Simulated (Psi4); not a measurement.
**CH2ClF (chlorofluoromethane): a chain of runs**

We compute a geometry optimisation (CAM-B3LYP/def2-SVP), then vibrational wavenumbers, then a single-point energy (MP2-F12/cc-pVDZ-F12) of CH2ClF (chlorofluoromethane). 

Program for the calculation: Psi4 1.11.

**The experiment to reproduce.**

From NIST CCCBDB, for the gas: dipole moment 1.82 D.

How close the calculation comes is told below.

### 1 Starting point

The species is CH2ClF (5 atoms), meant as a singlet with charge 0. As SMILES, `FCCl`. Geometry: relaxed at PBE0-D4/def2-TZVP. The run starts from this shape.

Bond lengths: F1–C2 1.355 Å, C2–Cl3 1.766 Å, C2–H4 1.089 Å, C2–H5 1.089 Å. Angles: F1–C2–Cl3 110.5°, F1–C2–H4 109.3°, F1–C2–H5 109.3°, Cl3–C2–H4 107.8°, Cl3–C2–H5 107.8°, H4–C2–H5 112.3°.

### 2 A geometry optimisation at CAM-B3LYP/def2-SVP (density fitting) (run 1)

Contents of job.in:

```
memory 1600 MB

molecule mol {
  0 1
  F     -0.970450     0.560520     0.766500
  C      0.083560     0.089320     0.058070
  Cl    -0.422970    -1.232890    -0.998060
  H      0.832130    -0.302600     0.745580
  H      0.477720     0.885670    -0.572080
  units angstrom
}

set geom_maxiter 60

result, w = optimize("cam-b3lyp/def2-SVP", return_wfn=True)
print_variables()
```

The run is started by

```console
$ psi4 job.in job.out -n 1
```

job.out:

```text
[...]
  Running in c1 symmetry.
[...]
  Nuclear repulsion =  101.669889195457586
[...]
  Multiplicity = 1
[...]
  Nalpha       = 17
  Nbeta        = 17
[...]
    Number of basis functions: 56
[...]
   @DF-RKS iter   1:  -599.02042951228327   -2.52069e-01   4.91128e-03 ADIIS/DIIS
[...]
   @DF-RKS iter   8:  -599.05055928675290   -5.68434e-13   1.92177e-09 DIIS
[...]
    Orbital Energies [Eh]
    ---------------------
    Doubly Occupied:
       1A   -101.571367     2A    -24.769341     3A    -10.397889
       4A     -9.527745     5A     -7.297889     6A     -7.287846
       7A     -7.287150     8A     -1.290458     9A     -0.938771
      10A     -0.751290    11A     -0.600676    12A     -0.599672
      13A     -0.559949    14A     -0.449729    15A     -0.437502
      16A     -0.382349    17A     -0.365313
[...]
  @DF-RKS Final Energy:  -599.05055928675290
   => Energetics <=
    Nuclear Repulsion Energy =            101.4182936214492514
    One-Electron Energy =               -1028.5585725958942476
    Two-Electron Energy =                 361.9469278043924874
    DFT Exchange-Correlation Energy =     -33.8572081167003773
    Empirical Dispersion Energy =           0.0000000000000000
    VV10 Nonlocal Energy =                  0.0000000000000000
    Total Energy =                       -599.0505592867527866
[...]
 Multipole Moments:
 ------------------------------------------------------------------------------------
     Multipole            Electronic (a.u.)      Nuclear  (a.u.)        Total (a.u.)
 ------------------------------------------------------------------------------------
 L = 1.  Multiply by 2.5417464519 to convert [e a0] to [Debye]
 Dipole X            :         -1.8931991            2.5525452            0.6593461
 Dipole Y            :         -0.9157689            1.1636681            0.2478992
 Dipole Z            :         -0.3166296            0.3628417            0.0462121
 Magnitude           :                                                    0.7059227
[...]
  -Total Gradient:
     Atom            X                  Y                   Z
    ------   -----------------  -----------------  -----------------
       1        0.000091245778     0.000021144208    -0.000005490930
       2        0.000032310351    -0.000153066988    -0.000146669491
       3       -0.000061766141     0.000012999976     0.000028324919
       4        0.000042994550     0.000044142222     0.000058193597
       5        0.000034441256     0.000072802399     0.000026410420
[...]
```

Standard output:

```text
Optimizer: Optimization complete!
```

Wall time 10 s (1 thread of Intel Xeon 6975P-C (Granite Rapids), shared host); peak memory 0.42 GiB.

Step by step:

```
step  energy from the first frame kept (eV)  largest force (eV/Å)
   0                                 0.0000                0.6084
   1                                -0.0048                0.2132
   2                                -0.0053                0.0801
   3                                -0.0055                0.0110
```

After the run. Bond lengths: F1–C2 1.347 Å, C2–Cl3 1.775 Å, C2–H4 1.099 Å, C2–H5 1.099 Å. Angles: F1–C2–Cl3 110.9°, F1–C2–H4 109.7°, F1–C2–H5 109.7°, Cl3–C2–H4 107.7°, Cl3–C2–H5 107.7°, H4–C2–H5 111.2°.

### 3 Vibrational wavenumbers at CAM-B3LYP/def2-SVP (density fitting) (run 2)

Contents of ch2clf.xyz:

```xyz
5
CH2ClF
F     -0.968504     0.564058     0.769166
C      0.077899     0.093074     0.062980
Cl    -0.422600    -1.236408    -1.001332
H      0.841463    -0.298598     0.749460
H      0.486258     0.892332    -0.571150
```

Contents of run.py:

```python
import psi4

psi4.set_memory('1600 MB')
psi4.set_num_threads(1)
psi4.set_output_file('psi4.out', False)

with open('ch2clf.xyz') as f:
    atoms = ''.join(f.readlines()[2:])
m = psi4.geometry('0 1\n' + atoms + 'symmetry c1')

psi4.set_options(dict(basis='def2-SVP', t=600.0, rotational_symmetry_number=1))

energy_value = psi4.frequency('cam-b3lyp', molecule=m)
print('E =', round(energy_value, 9))
```

The run is started by

```console
$ python run.py
```

psi4.out:

```text
[...]
  Running in c1 symmetry.
[...]
  Nuclear repulsion =  101.418314277401876
[...]
  Multiplicity = 1
[...]
  Nalpha       = 17
  Nbeta        = 17
[...]
    Number of basis functions: 56
[...]
   @DF-RKS iter   1:  -599.02100943088374   -2.59817e-01   4.87920e-03 ADIIS/DIIS
[...]
   @DF-RKS iter  11:  -599.05055707779661   -1.13687e-12   1.90385e-09 DIIS
[...]
  @DF-RKS Final Energy:  -599.05055707779661
   => Energetics <=
    Nuclear Repulsion Energy =            101.4088390441360588
    One-Electron Energy =               -1028.5407539351022024
    Two-Electron Energy =                 361.9379667421857789
    DFT Exchange-Correlation Energy =     -33.8566089290161045
    Empirical Dispersion Energy =           0.0000000000000000
    VV10 Nonlocal Energy =                  0.0000000000000000
    Total Energy =                       -599.0505570777966113
[...]
  -Total Gradient:
     Atom            X                  Y                   Z
    ------   -----------------  -----------------  -----------------
       1        0.000109860581    -0.000043687164     0.000092790924
       2       -0.000584574213    -0.000321184009    -0.000251080063
       3       -0.000061154032     0.000077626855    -0.000020619892
       4        0.000447307049    -0.000236335536     0.000686397952
       5        0.000227853416     0.000521249151    -0.000546394119
[...]
  ==> Harmonic Vibrational Analysis <==
[...]
  Freq [cm^-1]                 390.7921            777.5549           1007.0837
[...]
  IR activ [km/mol]             1.6422             85.8902              1.0296
[...]
  Freq [cm^-1]                1158.6807           1265.7427           1384.9416
[...]
  IR activ [km/mol]            171.4425             2.5992             45.8475
[...]
  Freq [cm^-1]                1503.2034           3095.4884           3176.3653
[...]
  IR activ [km/mol]             2.2317             25.4680             14.3868
[...]
  Total E_0, Enthalpy at 0 [K]                                                         -599.01921204 [Eh]
[...]
  Total H, Enthalpy at  600.00 [K]                                                     -599.00828038 [Eh]
[...]
  Total G, Gibbs energy at  600.00 [K]                                                 -599.07763873 [Eh]
[...]
```

Standard output:

```text
Warning: used thermodynamics relations inappropriate for low-frequency modes: ['390.7921']
E = -599.050559291
```

Run time: 63 s. Hardware: 1 thread of Intel Xeon 6975P-C (Granite Rapids), shared host; peak memory 0.41 GiB.

### 4 A single-point energy at MP2-F12/cc-pVDZ-F12 (density fitting, density fitting for correlation) (run 3)

Contents of ch2clf.py:

```python
import psi4

psi4.set_memory(1600000000)
psi4.set_num_threads(1)
psi4.core.set_output_file('ch2clf.out', False)

geom = psi4.geometry("""
F     -0.968504     0.564058     0.769166
C      0.077899     0.093074     0.062980
Cl    -0.422600    -1.236408    -1.001332
H      0.841463    -0.298598     0.749460
H      0.486258     0.892332    -0.571150
units angstrom
""")

psi4.set_options({
    'reference': 'rhf',
    'freeze_core': 'true',
})

e_tot, wfn = psi4.energy('mp2-f12/cc-pVDZ-F12', return_wfn=True)
print(f'mp2-f12/cc-pVDZ-F12 energy: {e_tot:.10f} Eh')
for k, v in sorted(psi4.core.scalar_variables().items()):
    print(f'{k:45s} {v:18.10f}')
```

The run is started by

```console
$ python ch2clf.py
```

ch2clf.out:

```text
[...]
  Running in c1 symmetry.
[...]
  Nuclear repulsion =  101.418314277401876
[...]
  Multiplicity = 1
[...]
  Nalpha       = 17
  Nbeta        = 17
[...]
    Number of basis functions: 117
[...]
   @DF-RHF iter   1:  -597.99242291715188   -4.18673e-01   2.56653e-03 ADIIS/DIIS
[...]
   @DF-RHF iter  11:  -598.03049935949252   -1.54614e-11   7.67763e-09 DIIS
[...]
    Orbital Energies [Eh]
    ---------------------
    Doubly Occupied:
       1A   -104.844492     2A    -26.320432     3A    -11.392610
       4A    -10.570064     5A     -8.037374     6A     -8.034632
       7A     -8.034500     8A     -1.642542     9A     -1.146002
      10A     -0.932748    11A     -0.750786    12A     -0.738930
      13A     -0.703853    14A     -0.584800    15A     -0.543103
      16A     -0.470051    17A     -0.452944
[...]
  @DF-RHF Final Energy:  -598.03049935949252
   => Energetics <=
    Nuclear Repulsion Energy =            101.4183142774018762
    One-Electron Energy =               -1028.4979033678050655
    Two-Electron Energy =                 329.0490897309105662
    Total Energy =                       -598.0304993594925236
[...]
 Multipole Moments:
 ------------------------------------------------------------------------------------
     Multipole            Electronic (a.u.)      Nuclear  (a.u.)        Total (a.u.)
 ------------------------------------------------------------------------------------
 L = 1.  Multiply by 2.5417464519 to convert [e a0] to [Debye]
 Dipole X            :         -1.8096929            2.5525448            0.7428519
 Dipole Y            :         -0.8820865            1.1636684            0.2815819
 Dipole Z            :         -0.3087151            0.3628417            0.0541265
 Magnitude           :                                                    0.7962707
[...]
```

Standard output:

```text
mp2-f12/cc-pVDZ-F12 energy: -598.7424757653 Eh
CURRENT CORRELATION ENERGY                         -0.7024592166
CURRENT ENERGY                                   -598.7424757653
CURRENT REFERENCE ENERGY                         -598.0400165488
CUSTOM SCS-MP2 CORRELATION ENERGY                  -0.5366531512
CUSTOM SCS-MP2 TOTAL ENERGY                      -598.5671525107
DD SOLVATION ENERGY                                 0.0000000000
F12 CABS CORRECTION ENERGY                         -0.0095171893
HF KINETIC ENERGY                                 597.8814286352
HF POTENTIAL ENERGY                             -1195.9119279947
HF TOTAL ENERGY                                  -598.0304993595
HF VIRIAL RATIO                                     2.0002493316
HF-CABS TOTAL ENERGY                             -598.0400165488
MP2 CORRELATION ENERGY                             -0.5496884777
MP2 DOUBLES ENERGY                                 -0.5496884777
MP2 OPPOSITE-SPIN CORRELATION ENERGY               -0.4077965292
MP2 SAME-SPIN CORRELATION ENERGY                   -0.1418919484
MP2 SINGLES ENERGY                                 -0.0000000000
MP2 TOTAL ENERGY                                 -598.5801878372
MP2-F12 CORRECTION ENERGY                          -0.1527707389
MP2-F12 CORRELATION ENERGY                         -0.7024592166
MP2-F12 DOUBLES ENERGY                             -0.7024592166
MP2-F12 OPPOSITE-SPIN CORRELATION ENERGY           -0.5325201499
MP2-F12 SAME-SPIN CORRELATION ENERGY               -0.1699390667
MP2-F12 SINGLES ENERGY                              0.0000000000
MP2-F12 TOTAL ENERGY                             -598.7424757653
NUCLEAR REPULSION ENERGY                          101.4183142774
ONE-ELECTRON ENERGY                             -1028.4979033678
PCM POLARIZATION ENERGY                             0.0000000000
PE ENERGY                                           0.0000000000
SCF ITERATION ENERGY                             -598.0304993595
SCF ITERATIONS                                     11.0000000000
SCF TOTAL ENERGY                                 -598.0304993595
SCS-MP2 CORRELATION ENERGY                         -0.5366531512
SCS-MP2 TOTAL ENERGY                             -598.5671525107
TWO-ELECTRON ENERGY                               329.0490897309
```

Wall time 28 s (1 thread of Intel Xeon 6975P-C (Granite Rapids), shared host); peak memory 2.5 GiB.

### 5 Summary of results

| quantity | value |
| --- | --- |
| run 1, CAM-B3LYP/def2-SVP: total energy at the end | -599.05056 Eh |
| run 1, CAM-B3LYP/def2-SVP: dipole moment | 1.79 D |
| run 1, CAM-B3LYP/def2-SVP: HOMO energy | -9.94 eV |
| run 1, CAM-B3LYP/def2-SVP: LUMO energy | 2.43 eV |
| run 1, CAM-B3LYP/def2-SVP: HOMO–LUMO gap | 12.37 eV |
| run 2, CAM-B3LYP/def2-SVP: lowest harmonic wavenumber | 391 cm⁻¹ |
| run 2, CAM-B3LYP/def2-SVP: highest harmonic wavenumber | 3176 cm⁻¹ |
| run 2, CAM-B3LYP/def2-SVP: zero-point energy | 82.3 kJ/mol |
| run 2, CAM-B3LYP/def2-SVP: ideal-gas entropy at 600 K (symmetry number 1 as used) | 72.5 cal/(mol K) |
| run 3, MP2-F12/cc-pVDZ-F12: total energy | -598.74248 Eh |
| run 3, MP2-F12/cc-pVDZ-F12: HOMO energy (Hartree–Fock orbitals) | -12.33 eV |
| run 3, MP2-F12/cc-pVDZ-F12: LUMO energy (Hartree–Fock orbitals) | 1.63 eV |
| run 3, MP2-F12/cc-pVDZ-F12: HOMO–LUMO gap (Hartree–Fock orbitals) | 13.96 eV |
| run 3, MP2-F12/cc-pVDZ-F12: correlation energy (7 core orbitals frozen) | -702.5 mEh |

In words: The optimisation (run 1, CAM-B3LYP/def2-SVP) took 4 steps and changed the energy by -0.005 eV. All 9 modes (run 2, CAM-B3LYP/def2-SVP) are real, so the shape is a minimum at this level. At CAM-B3LYP/def2-SVP: The measured dipole moment is 1.82 D (NIST CCCBDB); the computed value is 0.03 D (1.4 %) too low.
